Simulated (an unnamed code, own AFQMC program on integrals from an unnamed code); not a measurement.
**SO+ (doublet): quantum Monte Carlo beside coupled cluster, 6-31G**

Aim: compute SO+ (doublet) with auxiliary-field quantum Monte Carlo on the same integrals as coupled cluster, and set the energies side by side.

Computed with the unnamed code, Gaussian basis, and an in-house AFQMC program on its integrals; all values are calculated. Level: 6-31G, frozen cores.

Plan: PBE (unrestricted); r2SCAN (unrestricted); PBE0 (unrestricted); B3LYP (unrestricted); wB97M-V (unrestricted); B2PLYP (unrestricted); CCSD(T) on UHF; CCSDT(Q) on UHF; CCSDTQ on UHF; CCSD(T) on UHF; CCSD(T) on UHF; Phaseless AFQMC, CISD trial on UHF; Free-projection AFQMC, CISD trial on UHF; Phaseless AFQMC, CISD trial on UHF; Phaseless AFQMC, CISD trial on UHF; CCSD(T) on ROHF; CCSDT(Q) on ROHF; CCSDTQ on ROHF; Phaseless AFQMC, CISD trial on ROHF; Phaseless AFQMC, single-determinant trial on ROHF; Free-projection AFQMC, CISD trial on ROHF; Phaseless AFQMC, CISD trial on ROHF.

2 further runs of the same task are left out: 2 that didn't finish.

## 1. The system

The geometry is a PBE0/def2-TZVP stationary point (not a proven minimum) of the parent state, kept for this charge and spin.

2 atoms, charge 1, spin multiplicity 2.

Atoms are counted from 1 here; the program's logs count them from 0.

Bond lengths: O1–S2 1.643 Å.

## 2. PBE (unrestricted)

The input, in.yaml:

```yaml
crystal:
  periodic: [false, false, false]
  atoms:
    - {symbol: O, position_ang: [0.000000, 0.000000, 0.000000]}
    - {symbol: S, position_ang: [0.000000, 0.000000, 1.642500]}
basis:
  gaussian: {orbitals: 6-31G}
total_charge: 1
magnetization: {spin_polarized: true, initial_magnetization: 1}
hamiltonian: {xc: {name: PBE}}
output: {orbitals: {seedname: orbitals}}
```

Command:

```console
$ dft run in.yaml --threads 1 --pin off --events-out ev --progress --plain --max-ram 1843MiB
```

Log, shortened:

```text
Functional definition: PBE
  name "PBE"
  cite "Perdew, Burke & Ernzerhof, Phys. Rev. Lett. 77, 3865 (1996) doi:10.1103/PhysRevLett.77.3865"
  parent pbe
[...]
220 factors; integrals over basis functions are off by at most 1.8e-4 eV
[...]
mean field -12861.14440719 eV, -472.6383393675 hartree, gradient 1.9e-5 eV, S^2 0.750633; 4 other end points of the search recorded, 0 dependent functions left out
reference -12861.14442566 eV, -472.6383400464 hartree; 12, 11 occupied and 10, 11 virtual orbitals, 220 factors
Total energy: -12861.14442566 eV, -472.6383400464 hartree
```

It took 0.99 s on 1 thread of Arm Neoverse V1, shared host.

From the report: ⟨S²⟩ of the determinant 0.751 (pure doublet: 0.75).

## 3. r2SCAN (unrestricted)

Edit in.yaml of step 2 so:

```diff
@@ -9,3 +9,2 @@
 magnetization: {spin_polarized: true, initial_magnetization: 1}
-hamiltonian: {xc: {name: PBE}}
-output: {orbitals: {seedname: orbitals}}
+hamiltonian: {xc: {name: r2SCAN}}
```

Same command.

Log, shortened:

```text
Functional definition: r2SCAN
  name "r2SCAN"
  cite "Furness, Kaplan, Ning, Perdew & Sun, J. Phys. Chem. Lett. 11, 8208 (2020) doi:10.1021/acs.jpclett.0c02405"
  cite "Furness, Kaplan, Ning, Perdew & Sun, J. Phys. Chem. Lett. 11, 9248 (2020) doi:10.1021/acs.jpclett.0c03077"
  parent r2scan
[...]
220 factors; integrals over basis functions are off by at most 1.8e-4 eV
[...]
mean field -12865.59701576 eV, -472.8019697143 hartree, gradient 1.1e-5 eV, S^2 0.762370; 5 other end points of the search recorded, 0 dependent functions left out
reference -12865.59702139 eV, -472.8019699213 hartree; 12, 11 occupied and 10, 11 virtual orbitals, 220 factors
Total energy: -12865.59702139 eV, -472.8019699213 hartree
```

Wall time 2.7 s (1 thread of Arm Neoverse V1, shared host).

From the report: ⟨S²⟩ of the determinant 0.762 (pure doublet: 0.75).

## 4. PBE0 (unrestricted)

Edit in.yaml of step 3 so:

```diff
@@ -9,2 +9,3 @@
 magnetization: {spin_polarized: true, initial_magnetization: 1}
-hamiltonian: {xc: {name: r2SCAN}}
+hamiltonian: {xc: {name: PBE0}}
+output: {orbitals: {seedname: orbitals}}
```

Same command.

Log, shortened:

```text
Functional definition: PBE0
  name "PBE0"
  cite "Adamo & Barone, J. Chem. Phys. 110, 6158 (1999) doi:10.1063/1.478522"
  cite "Perdew, Burke & Ernzerhof, Phys. Rev. Lett. 77, 3865 (1996) doi:10.1103/PhysRevLett.77.3865"
  parent pbe
[...]
220 factors; integrals over basis functions are off by at most 1.8e-4 eV
[...]
mean field -12861.06618727 eV, -472.6354648386 hartree, gradient 3.9e-5 eV, S^2 1.004926; 5 other end points of the search recorded, 0 dependent functions left out
reference -12861.06620143 eV, -472.6354653589 hartree; 12, 11 occupied and 10, 11 virtual orbitals, 220 factors
Total energy: -12861.06620143 eV, -472.6354653589 hartree
```

It took 1.3 s on 1 thread of Arm Neoverse V1, shared host.

From the report: ⟨S²⟩ of the determinant 1.005 (pure doublet: 0.75).

## 5. B3LYP (unrestricted)

Edit in.yaml of step 4 so:

```diff
@@ -9,3 +9,2 @@
 magnetization: {spin_polarized: true, initial_magnetization: 1}
-hamiltonian: {xc: {name: PBE0}}
-output: {orbitals: {seedname: orbitals}}
+hamiltonian: {xc: {name: B3LYP}}
```

Launched as before.

Log, shortened:

```text
Functional definition: B3LYP
  name "B3LYP"
  cite "Stephens, Devlin, Chabalowski & Frisch, J. Phys. Chem. 98, 11623 (1994) doi:10.1021/j100096a001"
  cite "Becke, Phys. Rev. A 38, 3098 (1988) doi:10.1103/PhysRevA.38.3098"
  cite "Lee, Yang & Parr, Phys. Rev. B 37, 785 (1988) doi:10.1103/PhysRevB.37.785"
  cite "Vosko, Wilk & Nusair, Can. J. Phys. 58, 1200 (1980) doi:10.1139/p80-159"
[...]
220 factors; integrals over basis functions are off by at most 1.8e-4 eV
[...]
mean field -12867.63831587 eV, -472.8769861097 hartree, gradient 7.5e-6 eV, S^2 0.813239; 3 other end points of the search recorded, 0 dependent functions left out
reference -12867.63845271 eV, -472.8769911385 hartree; 12, 11 occupied and 10, 11 virtual orbitals, 220 factors
Total energy: -12867.63845271 eV, -472.8769911385 hartree
```

Wall time 1.2 s (1 thread of Arm Neoverse V1, shared host).

From the report: ⟨S²⟩ of the determinant 0.813 (pure doublet: 0.75).

## 6. wB97M-V (unrestricted)

Edit in.yaml of step 5 so:

```diff
@@ -9,2 +9,3 @@
 magnetization: {spin_polarized: true, initial_magnetization: 1}
-hamiltonian: {xc: {name: B3LYP}}
+hamiltonian: {xc: {name: wB97M-V}}
+output: {orbitals: {seedname: orbitals}}
```

The command is unchanged.

Log, shortened:

```text
Functional definition: wB97M-V
  name "wB97M-V"
  cite "Mardirossian & Head-Gordon, J. Chem. Phys. 144, 214110 (2016) doi:10.1063/1.4952647"
  cite "Becke, J. Chem. Phys. 107, 8554 (1997) doi:10.1063/1.475007"
  cite "Vydrov & Van Voorhis, J. Chem. Phys. 133, 244103 (2010) doi:10.1063/1.3521275"
  # Of w^i u^j: cxij and so on, Table III.
[...]
  gx(w, u) = 1 - cx + cx01*u + cx10*w
[...]
220 factors; integrals over basis functions are off by at most 1.8e-4 eV
86 factors; integrals over basis functions are off by at most 2.0e-6 eV
[...]
mean field -12865.97618435 eV, -472.8159039029 hartree, gradient 1.7e-5 eV, S^2 0.847662; 3 other end points of the search recorded, 0 dependent functions left out
reference -12865.97620643 eV, -472.8159047143 hartree; 12, 11 occupied and 10, 11 virtual orbitals, 220 factors
Total energy: -12865.97620643 eV, -472.8159047143 hartree
```

Run time: 4.8 s. Hardware: 1 thread of Arm Neoverse V1, shared host.

From the report: ⟨S²⟩ of the determinant 0.848 (pure doublet: 0.75).

## 7. B2PLYP (unrestricted)

Edit in.yaml of step 6 so:

```diff
@@ -9,3 +9,3 @@
 magnetization: {spin_polarized: true, initial_magnetization: 1}
-hamiltonian: {xc: {name: wB97M-V}}
-output: {orbitals: {seedname: orbitals}}
+hamiltonian: {xc: {name: B2PLYP}}
+correlation: {electrons: outside_noble_gas}
```

The command is unchanged.

Log, shortened:

```text
Functional definition: B2PLYP
  name "B2PLYP"
  cite "Grimme, J. Chem. Phys. 124, 034108 (2006) doi:10.1063/1.2148954"
  cite "Becke, Phys. Rev. A 38, 3098 (1988) doi:10.1103/PhysRevA.38.3098"
  cite "Lee, Yang & Parr, Phys. Rev. B 37, 785 (1988) doi:10.1103/PhysRevB.37.785"
[...]
220 factors; integrals over basis functions are off by at most 1.8e-4 eV
[...]
mean field -12859.08837082 eV, -472.5627814244 hartree, gradient 6.8e-6 eV, S^2 1.383225; 6 other end points of the search recorded, 0 dependent functions left out
6 core orbitals not correlated: weight in the atoms' cores, before any rotation towards them, 1.000 or more for the frozen orbitals, at most 0.000 for the correlated occupied ones
reference -12859.08845698 eV, -472.5627845907 hartree; 6, 5 occupied and 10, 11 virtual orbitals, 220 factors
second order -6.00455696 eV of doubles, -0.00000000 eV of singles
Total energy: -12860.70968736 eV, -472.6223637083 hartree
```

Wall time 2.3 s (1 thread of Arm Neoverse V1, shared host).

From the report: ⟨S²⟩ of the determinant 1.383 (pure doublet: 0.75). The determinant is far from a pure spin state, so its energy mixes those of several spin states (harmless only where they are near-degenerate, as at dissociation).

## 8. CCSD(T) on UHF

Edit in.yaml of step 7 so:

```diff
@@ -9,3 +9,2 @@
 magnetization: {spin_polarized: true, initial_magnetization: 1}
-hamiltonian: {xc: {name: B2PLYP}}
-correlation: {electrons: outside_noble_gas}
+correlation: {method: ccsd_t, electrons: outside_noble_gas, hamiltonian_folder: ham}
```

Launched as before.

Log, shortened:

```text
Functional definition: HF
  name "HF"
  cite "Fock, Z. Phys. 61, 126 (1930) doi:10.1007/BF01340294"
  parent pbe
[...]
220 factors; integrals over basis functions are off by at most 1.8e-4 eV
[...]
mean field -12840.45058169 eV, -471.8778553073 hartree, gradient 2.8e-6 eV, S^2 1.630136; 14 other end points of the search recorded, 0 dependent functions left out
[...]
6 core orbitals not correlated: weight in the atoms' cores, before any rotation towards them, 1.000 or more for the frozen orbitals, at most 0.000 for the correlated occupied ones
reference -12840.45058169 eV, -471.8778553073 hartree; 6, 5 occupied and 10, 11 virtual orbitals, 220 factors
second order -3.41851906 eV of doubles, -0.00000000 eV of singles
cycle   1  -4.79442583 eV  change    6.7e-7 eV  update   2.7e-6
perturbative correction -0.19099521 eV, -0.0070189444 hartree
Total energy: -12845.43600273 eV, -472.0610661512 hartree
```

It took 2.2 s on 1 thread of Arm Neoverse V1, shared host.

From the report: ⟨S²⟩ of the determinant 1.630 (pure doublet: 0.75); correlation -4.9854 eV; T1 0.125; largest double amplitude 0.34. The determinant is far from a pure spin state, so its energy mixes those of several spin states (harmless only where they are near-degenerate, as at dissociation).

This run also writes the integrals to the folder ham.

## 9. CCSDT(Q) on UHF

Edit in.yaml of step 8 so:

```diff
@@ -9,2 +9,2 @@
 magnetization: {spin_polarized: true, initial_magnetization: 1}
-correlation: {method: ccsd_t, electrons: outside_noble_gas, hamiltonian_folder: ham}
+correlation: {method: ccsdt_q, electrons: outside_noble_gas}
```

Launched as before.

Log, shortened:

```text
Functional definition: HF
  name "HF"
  cite "Fock, Z. Phys. 61, 126 (1930) doi:10.1007/BF01340294"
  parent pbe
[...]
389 factors; integrals over basis functions are off by at most 7.4e-8 eV
[...]
mean field -12840.45065440 eV, -471.8778579792 hartree, gradient 2.8e-6 eV, S^2 1.630137; 14 other end points of the search recorded, 0 dependent functions left out
[...]
reference -12840.45065440 eV, -471.8778579792 hartree; 6, 5 occupied and 10, 11 virtual orbitals, 389 factors
second order -3.41856302 eV of doubles, -0.00000000 eV of singles
cycle   1  -3.52888142 eV  change   -1.1e-1 eV  update   1.1e-1
[...]
cycle  30  -5.00483837 eV  change   -8.4e-7 eV  update   4.1e-7
perturbative correction -0.10605921 eV, -0.0038976040 hartree
Total energy: -12845.56155198 eV, -472.0656800008 hartree
```

Wall time 6.5 s (1 thread of Arm Neoverse V1, shared host).

From the report: ⟨S²⟩ of the determinant 1.630 (pure doublet: 0.75); correlation -5.1109 eV; T1 0.126; largest double amplitude 0.36. The determinant is far from a pure spin state, so its energy mixes those of several spin states (harmless only where they are near-degenerate, as at dissociation).

## 10. CCSDTQ on UHF

Edit in.yaml of step 9 so:

```diff
@@ -9,2 +9,2 @@
 magnetization: {spin_polarized: true, initial_magnetization: 1}
-correlation: {method: ccsdt_q, electrons: outside_noble_gas}
+correlation: {method: ccsdtq, electrons: outside_noble_gas}
```

The command is unchanged.

Log, shortened:

```text
Functional definition: HF
  name "HF"
  cite "Fock, Z. Phys. 61, 126 (1930) doi:10.1007/BF01340294"
  parent pbe
[...]
389 factors; integrals over basis functions are off by at most 7.4e-8 eV
[...]
mean field -12840.45065440 eV, -471.8778579792 hartree, gradient 2.8e-6 eV, S^2 1.630137; 14 other end points of the search recorded, 0 dependent functions left out
[...]
6 core orbitals not correlated: weight in the atoms' cores, before any rotation towards them, 1.000 or more for the frozen orbitals, at most 0.000 for the correlated occupied ones
reference -12840.45065440 eV, -471.8778579792 hartree; 6, 5 occupied and 10, 11 virtual orbitals, 389 factors
second order -3.41856302 eV of doubles, -0.00000000 eV of singles
cycle   1  -3.52888142 eV  change   -1.1e-1 eV  update   1.1e-1
[...]
cycle  34  -5.09591612 eV  change   -2.4e-7 eV  update   4.6e-7
Total energy: -12845.54657052 eV, -472.0651294426 hartree
```

Wall time 68 s (1 thread of Arm Neoverse V1, shared host); peak memory 0.48 GiB.

From the report: ⟨S²⟩ of the determinant 1.630 (pure doublet: 0.75); correlation -5.0959 eV; T1 0.132; largest double amplitude 0.39. The determinant is far from a pure spin state, so its energy mixes those of several spin states (harmless only where they are near-degenerate, as at dissociation).

## 11. CCSD(T) on UHF

The input, in.yaml:

```yaml
crystal:
  periodic: [false, false, false]
  atoms:
    - {symbol: O, position_ang: [0.000000, 0.000000, 0.000000]}
    - {symbol: S, position_ang: [0.000000, 0.000000, 1.642500]}
basis:
  gaussian: {orbitals: def2-TZVPP}
total_charge: 1
magnetization: {spin_polarized: true, initial_magnetization: 1}
correlation: {method: ccsd_t, electrons: outside_noble_gas}
```

The command is unchanged.

Log, shortened:

```text
Functional definition: HF
  name "HF"
  cite "Fock, Z. Phys. 61, 126 (1930) doi:10.1007/BF01340294"
  parent pbe
[...]
446 factors; integrals over basis functions are off by at most 1.1e-3 eV
[...]
mean field -12844.11970639 eV, -472.0126931529 hartree, gradient 2.9e-6 eV, S^2 1.590552; 15 other end points of the search recorded, 0 dependent functions left out
determinant -12844.11970639 eV, -472.0126931529 hartree, with singles and doubles -12853.79262594 eV, -472.3681663898 hartree
[...]
reference -12843.87417649 eV, -472.0036700954 hartree; 6, 5 occupied and 61, 62 virtual orbitals, 446 factors
second order -8.51572429 eV of doubles, -0.00000000 eV of singles
cycle   1  -10.03261820 eV  change   -2.0e-6 eV  update   2.6e-6
perturbative correction -0.72268857 eV, -0.0265583151 hartree
WARN: the results are in doubt because among natural orbitals full CI differs from the method by -0.090 eV
Total energy: -12854.62948326 eV, -472.3989203289 hartree
In doubt: among natural orbitals full CI differs from the method by -0.090 eV
```

It took 27 s on 1 thread of Arm Neoverse V1, shared host; peak memory 0.26 GiB.

From the report: ⟨S²⟩ of the determinant 1.608 (pure doublet: 0.75); correlation -10.7553 eV; T1 0.107; largest double amplitude 0.22. The determinant is far from a pure spin state, so its energy mixes those of several spin states (harmless only where they are near-degenerate, as at dissociation). Mind the lines of doubt at the end of the log.

## 12. CCSD(T) on UHF

Edit in.yaml of step 11 so:

```diff
@@ -6,3 +6,3 @@
 basis:
-  gaussian: {orbitals: def2-TZVPP}
+  gaussian: {orbitals: "def2-QZVPP.json"}
 total_charge: 1
```

Same command.

Log, shortened:

```text
Functional definition: HF
  name "HF"
  cite "Fock, Z. Phys. 61, 126 (1930) doi:10.1007/BF01340294"
  parent pbe
[...]
782 factors; integrals over basis functions are off by at most 1.0e-3 eV
[...]
mean field -12844.52516341 eV, -472.0275934233 hartree, gradient 3.7e-6 eV, S^2 1.591545; 15 other end points of the search recorded, 0 dependent functions left out
determinant -12844.52516341 eV, -472.0275934233 hartree, with singles and doubles -12854.91283729 eV, -472.4093333976 hartree
[...]
reference -12844.28176633 eV, -472.0186487458 hartree; 6, 5 occupied and 115, 116 virtual orbitals, 782 factors
second order -9.24389698 eV of doubles, -0.00000000 eV of singles
cycle   1  -10.65010505 eV  change   -2.3e-6 eV  update   2.8e-6
perturbative correction -0.78951108 eV, -0.0290139969 hartree
WARN: the results are in doubt because among natural orbitals full CI differs from the method by -0.089 eV
Total energy: -12855.72138245 eV, -472.4390468843 hartree
In doubt: among natural orbitals full CI differs from the method by -0.089 eV
```

Run time: 2.6 min. Hardware: 1 thread of Arm Neoverse V1, shared host; peak memory 1.2 GiB.

From the report: ⟨S²⟩ of the determinant 1.611 (pure doublet: 0.75); correlation -11.4396 eV; T1 0.106; largest double amplitude 0.21. The determinant is far from a pure spin state, so its energy mixes those of several spin states (harmless only where they are near-degenerate, as at dissociation). Mind the lines of doubt at the end of the log.

(Part 1 of 3 ends here.)
